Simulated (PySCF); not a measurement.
# C₃H₃+: electronic structure in real space, part 2 of 3

Aim: take C₃H₃+ and compute its lowest excited states, measure its response to a uniform field and see where an electron leaves and enters.

PySCF 2.14.0; Gaussian basis, gas phase. Earlier steps stand in the parts before.

## Step 4: Response to an electric field (PBE0/aug-cc-pvdz)

The input, input.py:

```python
import numpy as np
from pyscf import gto, scf, dft
from pyscf.scf import atom_ks, atom_hf
from scipy.linalg import block_diag

def solve(mol, dm0=None, hcore=None):
    mf = (dft.UKS if mol.spin else dft.RKS)(mol, xc='pbe0')
    mf.grids.level = 3
    mf = mf.density_fit(auxbasis='def2-universal-jkfit')
    mf.conv_tol, mf.max_cycle = 1e-8, 80
    if hcore is not None:
        mf.get_hcore = lambda *args: hcore
    mf.kernel(dm0)
    if not mf.converged:
        mf = mf.newton().run(mf.mo_coeff, mf.mo_occ, max_cycle=30)
    assert mf.converged, 'SCF not converged'
    return mf

mol = gto.M(atom='''
C     -0.72677     0.32331     0.00000
C      0.08339    -0.79105     0.00000
C      0.64338     0.46774     0.00000
H     -1.70739     0.75955     0.00000
H      0.19590    -1.85842     0.00000
H      1.51149     1.09886     0.00000
''', basis='aug-cc-pvdz', charge=1, spin=0, verbose=4)
field = np.array([0.0, 0.005, 0.0])  # atomic units
mol.set_common_orig(mol.atom_charges() @ mol.atom_coords() / mol.atom_charges().sum())
mf = solve(mol)
out = dict(dm0=mf.make_rdm1(), d0=mf.dip_moment(unit='AU'), e0=mf.e_tot)
for name, sign in (('p', 1), ('m', -1)):
    h = mf.get_hcore() + sign * np.einsum('x,xij->ij', field, mol.intor('int1e_r'))
    mi = solve(mol, mf.make_rdm1(), h)
    out.update({'dm' + name: mi.make_rdm1(), 'd' + name: mi.dip_moment(unit='AU'), 'e' + name: mi.e_tot})
# spherically averaged free atoms, for the promolecule
atm = atom_ks.get_atm_nrks(mol, xc='pbe0')
pro = block_diag(*[(atm[a[0]][2] * atm[a[0]][3]) @ atm[a[0]][2].T for a in mol._atom])
np.savez('result.npz', pro=pro, **out)
```

The run is started by

```
$ OMP_NUM_THREADS=1 python input.py
```

Output:

```text
[ENV] PYSCF_TMPDIR <dir>
[ENV] PYSCF_MAX_MEMORY 1375
[INPUT] verbose = 4
[INPUT] num. atoms = 6
[INPUT] num. electrons = 20
[INPUT] charge = 1
[INPUT] spin (= nelec alpha-beta = 2S) = 0
[INPUT] symmetry False subgroup None
[INPUT] Mole.unit = angstrom
[INPUT] Symbol           X                Y                Z      unit          X                Y                Z       unit  Magmom
[INPUT]  1 C     -0.726770000000   0.323310000000   0.000000000000 AA   -1.373396255550   0.610967353333   0.000000000000 Bohr   0.0
[INPUT]  2 C      0.083390000000  -0.791050000000   0.000000000000 AA    0.157584261527  -1.494867850837   0.000000000000 Bohr   0.0
[INPUT]  3 C      0.643380000000   0.467740000000   0.000000000000 AA    1.215811994023   0.883900497504   0.000000000000 Bohr   0.0
[INPUT]  4 H     -1.707390000000   0.759550000000   0.000000000000 AA   -3.226499487821   1.435341477913   0.000000000000 Bohr   0.0
[INPUT]  5 H      0.195900000000  -1.858420000000   0.000000000000 AA    0.370197347802  -3.511904824414   0.000000000000 Bohr   0.0
[INPUT]  6 H      1.511490000000   1.098860000000   0.000000000000 AA    2.856302140019   2.076544449240   0.000000000000 Bohr   0.0

nuclear repulsion = 58.8894194306056
number of shells = 39
number of NR pGTOs = 138
number of NR cGTOs = 96
basis = aug-cc-pvdz
ecp = {}

******** <class 'pyscf.df.df_jk.DFRKS'> ********
method = DFRKS
initial guess = minao
damping factor = 0
level_shift factor = 0
DIIS = <class 'pyscf.scf.diis.CDIIS'>
diis_start_cycle = 1
diis_space = 8
diis_damp = 0
SCF conv_tol = 1e-08
SCF conv_tol_grad = None
SCF max_cycles = 80
direct_scf = False
XC library pyscf.dft.libxc version 7.0.0
    S. Lehtola, C. Steigemann, M. J.T. Oliveira, and M. A.L. Marques.,  SoftwareX 7, 1–5 (2018)
XC functionals = pbe0
    C. Adamo and V. Barone.,  J. Chem. Phys. 110, 6158 (1999)
    M. Ernzerhof and G. E. Scuseria.,  J. Chem. Phys. 110, 5029 (1999)
radial grids:
    Treutler-Ahlrichs [JCP 102, 346 (1995); DOI:10.1063/1.469408] (M4) radial grids

becke partition: Becke, JCP 88, 2547 (1988); DOI:10.1063/1.454033
pruning grids: <function nwchem_prune at 0xeffb49f37600>
grids dens level: 3
symmetrized grids: False
atomic radii adjust function: <function treutler_atomic_radii_adjust at 0xeffb49f6c540>
small_rho_cutoff = 0
Set gradient conv threshold to 0.0001
Initial guess from minao.
tot grids = 71784
******** <class 'pyscf.df.df.DF'> ********
auxbasis = def2-universal-jkfit
init E= -116.375913549864
  HOMO = -0.385310354364559  LUMO = -0.0883912729922526  gap/eV = 8.07958
cycle= 1 E= -115.589120411687  delta_E= 0.787  |g|= 0.137  |ddm|= 4.43
  HOMO = -0.675368593591234  LUMO = -0.314424408363872  gap/eV = 9.82179
cycle= 2 E= -115.596198223685  delta_E= -0.00708  |g|= 0.0695  |ddm|= 0.468
  HOMO = -0.647074643439446  LUMO = -0.288904569348837  gap/eV = 9.74630
cycle= 3 E= -115.597468522489  delta_E= -0.00127  |g|= 0.0194  |ddm|= 0.24
  HOMO = -0.649463677753756  LUMO = -0.290543640760503  gap/eV = 9.76671
cycle= 4 E= -115.597569674749  delta_E= -0.000101  |g|= 0.00197  |ddm|= 0.0186
  HOMO = -0.649318916269439  LUMO = -0.290352164273633  gap/eV = 9.76798
cycle= 5 E= -115.597570609763  delta_E= -9.35e-07  |g|= 0.000107  |ddm|= 0.00618
  HOMO = -0.649342416550115  LUMO = -0.290366171212961  gap/eV = 9.76824
cycle= 6 E= -115.597570612632  delta_E= -2.87e-09  |g|= 1.23e-05  |ddm|= 0.000301
  HOMO = -0.649346208440603  LUMO = -0.290369485578277  gap/eV = 9.76825
Extra cycle  E= -115.597570612648  delta_E= -1.65e-11  |g|= 1.14e-05  |ddm|= 4.15e-05
converged SCF energy = -115.597570612648

WARN: System has nonzero charge 1; the dipole moment is origin-dependent.
Location of origin: [0. 0. 0.]

Dipole moment(X, Y, Z, A.U.): -0.00001,  0.00001, -0.00000

******** <class 'pyscf.df.df_jk.DFRKS'> ********
method = DFRKS
initial guess = minao
damping factor = 0
level_shift factor = 0
DIIS = <class 'pyscf.scf.diis.CDIIS'>
diis_start_cycle = 1
diis_space = 8
diis_damp = 0
SCF conv_tol = 1e-08
SCF conv_tol_grad = None
SCF max_cycles = 80
direct_scf = False
XC library pyscf.dft.libxc version 7.0.0
    S. Lehtola, C. Steigemann, M. J.T. Oliveira, and M. A.L. Marques.,  SoftwareX 7, 1–5 (2018)
XC functionals = pbe0
    C. Adamo and V. Barone.,  J. Chem. Phys. 110, 6158 (1999)
    M. Ernzerhof and G. E. Scuseria.,  J. Chem. Phys. 110, 5029 (1999)
radial grids:
    Treutler-Ahlrichs [JCP 102, 346 (1995); DOI:10.1063/1.469408] (M4) radial grids

becke partition: Becke, JCP 88, 2547 (1988); DOI:10.1063/1.454033
pruning grids: <function nwchem_prune at 0xeffb49f37600>
grids dens level: 3
symmetrized grids: False
atomic radii adjust function: <function treutler_atomic_radii_adjust at 0xeffb49f6c540>
small_rho_cutoff = 0
Overwritten attributes  get_hcore  of <class 'pyscf.df.df_jk.DFRKS'>
Set gradient conv threshold to 0.0001
tot grids = 71784
******** <class 'pyscf.df.df.DF'> ********
auxbasis = def2-universal-jkfit
init E= -115.597570678694
  HOMO = -0.648537813241752  LUMO = -0.293969639574179  gap/eV = 9.64829
cycle= 1 E= -115.59769734289  delta_E= -0.000127  |g|= 0.0273  |ddm|= 0.0732
  HOMO = -0.647859919036006  LUMO = -0.291370680940481  gap/eV = 9.70057
cycle= 2 E= -115.597443023527  delta_E= 0.000254  |g|= 0.0422  |ddm|= 0.0924
  HOMO = -0.649272698145178  LUMO = -0.292168582575796  gap/eV = 9.71730
cycle= 3 E= -115.597907701227  delta_E= -0.000465  |g|= 0.00097  |ddm|= 0.0598
  HOMO = -0.649262099363307  LUMO = -0.292181732492954  gap/eV = 9.71665
cycle= 4 E= -115.597908009678  delta_E= -3.08e-07  |g|= 5.12e-05  |ddm|= 0.00218
  HOMO = -0.649266289313704  LUMO = -0.292190150166972  gap/eV = 9.71654
cycle= 5 E= -115.597908010338  delta_E= -6.59e-10  |g|= 2.52e-05  |ddm|= 0.000201
  HOMO = -0.649260839580608  LUMO = -0.292182782624107  gap/eV = 9.71659
Extra cycle  E= -115.597908010246  delta_E= 9.16e-11  |g|= 3.2e-05  |ddm|= 8.97e-05
converged SCF energy = -115.597908010246

WARN: System has nonzero charge 1; the dipole moment is origin-dependent.
Location of origin: [0. 0. 0.]

Dipole moment(X, Y, Z, A.U.): -0.00006,  0.13505,  0.00000

******** <class 'pyscf.df.df_jk.DFRKS'> ********
method = DFRKS
initial guess = minao
damping factor = 0
level_shift factor = 0
DIIS = <class 'pyscf.scf.diis.CDIIS'>
diis_start_cycle = 1
diis_space = 8
diis_damp = 0
SCF conv_tol = 1e-08
SCF conv_tol_grad = None
SCF max_cycles = 80
direct_scf = False
XC library pyscf.dft.libxc version 7.0.0
    S. Lehtola, C. Steigemann, M. J.T. Oliveira, and M. A.L. Marques.,  SoftwareX 7, 1–5 (2018)
XC functionals = pbe0
    C. Adamo and V. Barone.,  J. Chem. Phys. 110, 6158 (1999)
    M. Ernzerhof and G. E. Scuseria.,  J. Chem. Phys. 110, 5029 (1999)
radial grids:
    Treutler-Ahlrichs [JCP 102, 346 (1995); DOI:10.1063/1.469408] (M4) radial grids

becke partition: Becke, JCP 88, 2547 (1988); DOI:10.1063/1.454033
pruning grids: <function nwchem_prune at 0xeffb49f37600>
grids dens level: 3
symmetrized grids: False
atomic radii adjust function: <function treutler_atomic_radii_adjust at 0xeffb49f6c540>
small_rho_cutoff = 0
Set gradient conv threshold to 0.0001
tot grids = 71784
******** <class 'pyscf.df.df.DF'> ********
auxbasis = def2-universal-jkfit
init E= -115.597570546601
  HOMO = -0.64862337754222  LUMO = -0.293964726066088  gap/eV = 9.65075
cycle= 1 E= -115.597705092734  delta_E= -0.000135  |g|= 0.0267  |ddm|= 0.0735
  HOMO = -0.647887919890483  LUMO = -0.291366448909734  gap/eV = 9.70144
cycle= 2 E= -115.597467833678  delta_E= 0.000237  |g|= 0.0411  |ddm|= 0.0912
  HOMO = -0.649257972306215  LUMO = -0.292136417387628  gap/eV = 9.71777
cycle= 3 E= -115.597906628111  delta_E= -0.000439  |g|= 0.000969  |ddm|= 0.0588
  HOMO = -0.649248477930173  LUMO = -0.292150134307953  gap/eV = 9.71714
cycle= 4 E= -115.59790693249  delta_E= -3.04e-07  |g|= 5.5e-05  |ddm|= 0.0022
  HOMO = -0.649251984313874  LUMO = -0.29216024486235  gap/eV = 9.71696
cycle= 5 E= -115.597906933263  delta_E= -7.73e-10  |g|= 2.67e-05  |ddm|= 0.000224
  HOMO = -0.649246585578708  LUMO = -0.292152756363457  gap/eV = 9.71702
Extra cycle  E= -115.59790693315  delta_E= 1.14e-10  |g|= 3.46e-05  |ddm|= 9.48e-05
converged SCF energy = -115.59790693315

WARN: System has nonzero charge 1; the dipole moment is origin-dependent.
Location of origin: [0. 0. 0.]

Dipole moment(X, Y, Z, A.U.): -0.00006, -0.13440, -0.00000
Spherically averaged atomic KS for {'C', 'H'}

******** <class 'pyscf.scf.atom_ks.AtomSphAverageRKS'> ********
method = AtomSphAverageRKS
initial guess = vsap
damping factor = 0
level_shift factor = 0
diis_start_cycle = 1
diis_space = 12
SCF conv_tol = 1e-09
SCF conv_tol_grad = None
SCF max_cycles = 50
direct_scf = True
direct_scf_tol = 1e-13
XC library pyscf.dft.libxc version 7.0.0
    S. Lehtola, C. Steigemann, M. J.T. Oliveira, and M. A.L. Marques.,  SoftwareX 7, 1–5 (2018)
XC functionals = pbe0
    C. Adamo and V. Barone.,  J. Chem. Phys. 110, 6158 (1999)
    M. Ernzerhof and G. E. Scuseria.,  J. Chem. Phys. 110, 5029 (1999)
radial grids:
    Treutler-Ahlrichs [JCP 102, 346 (1995); DOI:10.1063/1.469408] (M4) radial grids

becke partition: Becke, JCP 88, 2547 (1988); DOI:10.1063/1.454033
pruning grids: <function nwchem_prune at 0xeffb49f37600>
grids dens level: 3
symmetrized grids: False
atomic radii adjust function: <function treutler_atomic_radii_adjust at 0xeffb49f6c540>
User specified grid scheme (100, 434)
small_rho_cutoff = 0
Set gradient conv threshold to 3.16228e-05
tot grids = 24752
init E= 21.295477979732
cycle= 1 E= 21.2444079601716  delta_E= -0.0511  |g|=    0  |ddm|= 0.656
cycle= 2 E= 21.2297647039005  delta_E= -0.0146  |g|=    0  |ddm|= 0.45
cycle= 3 E= 21.2146848574145  delta_E= -0.0151  |g|=    0  |ddm|= 0.222
cycle= 4 E= 21.2142882125711  delta_E= -0.000397  |g|=    0  |ddm|= 0.0686
cycle= 5 E= 21.2139666635222  delta_E= -0.000322  |g|=    0  |ddm|= 0.0339
cycle= 6 E= 21.2139560460621  delta_E= -1.06e-05  |g|=    0  |ddm|= 0.0111
cycle= 7 E= 21.2139476806525  delta_E= -8.37e-06  |g|=    0  |ddm|= 0.00551
cycle= 8 E= 21.2139473981869  delta_E= -2.82e-07  |g|=    0  |ddm|= 0.0018
cycle= 9 E= 21.2139471766396  delta_E= -2.22e-07  |g|=    0  |ddm|= 0.000898
cycle= 10 E= 21.2139471691324  delta_E= -7.51e-09  |g|=    0  |ddm|= 0.000293
cycle= 11 E= 21.2139471632486  delta_E= -5.88e-09  |g|=    0  |ddm|= 0.000146
cycle= 12 E= 21.2139471629588  delta_E= -2.9e-10  |g|=    0  |ddm|= 1.55e-05
Extra cycle  E= 21.2139471629175  delta_E= -4.14e-11  |g|=    0  |ddm|= 2.17e-05
Atomic HF for atom  C  converged. SCF energy = 21.2139471629175

******** <class 'pyscf.scf.atom_ks.AtomSphAverageRKS'> ********
method = AtomSphAverageRKS
initial guess = vsap
damping factor = 0
level_shift factor = 0
diis_start_cycle = 1
diis_space = 12
SCF conv_tol = 1e-09
SCF conv_tol_grad = None
SCF max_cycles = 50
direct_scf = True
direct_scf_tol = 1e-13
XC library pyscf.dft.libxc version 7.0.0
    S. Lehtola, C. Steigemann, M. J.T. Oliveira, and M. A.L. Marques.,  SoftwareX 7, 1–5 (2018)
XC functionals = pbe0
    C. Adamo and V. Barone.,  J. Chem. Phys. 110, 6158 (1999)
    M. Ernzerhof and G. E. Scuseria.,  J. Chem. Phys. 110, 5029 (1999)
radial grids:
    Treutler-Ahlrichs [JCP 102, 346 (1995); DOI:10.1063/1.469408] (M4) radial grids

becke partition: Becke, JCP 88, 2547 (1988); DOI:10.1063/1.454033
pruning grids: <function nwchem_prune at 0xeffb49f37600>
grids dens level: 3
symmetrized grids: False
atomic radii adjust function: <function treutler_atomic_radii_adjust at 0xeffb49f6c540>
User specified grid scheme (100, 434)
small_rho_cutoff = 0
Set gradient conv threshold to 3.16228e-05
tot grids = 26240
init E= 58.473479146252
cycle= 1 E= 58.4542160281083  delta_E= -0.0193  |g|=    0  |ddm|= 0.303
cycle= 2 E= 58.4539418842486  delta_E= -0.000274  |g|=    0  |ddm|= 0.0341
cycle= 3 E= 58.4539385644256  delta_E= -3.32e-06  |g|=    0  |ddm|= 0.00388
cycle= 4 E= 58.4539385255745  delta_E= -3.89e-08  |g|=    0  |ddm|= 0.000402
cycle= 5 E= 58.4539385251198  delta_E= -4.55e-10  |g|=    0  |ddm|= 4.49e-05
Extra cycle  E= 58.4539385251145  delta_E= -5.32e-12  |g|=    0  |ddm|= 4.71e-06
Atomic HF for atom  H  converged. SCF energy = 58.4539385251145
```

It took 14 s on 1 thread of Arm Neoverse N1, shared host; peak memory 0.41 GiB.

## Step 5: Post-processing

Change of the density in a field of 0.26 V/Å.

The induced dipole is 0.34 D (along the field); α along this axis, from the fields in both directions, is 27 bohr³ (4.0 Å³).

Electrons gather most on C2 (Hirshfeld charge changes by −0.013 e) and leave C3 most (+0.008 e); 0.036 electrons are displaced in all.

(Part 2 of 3 ends here.)
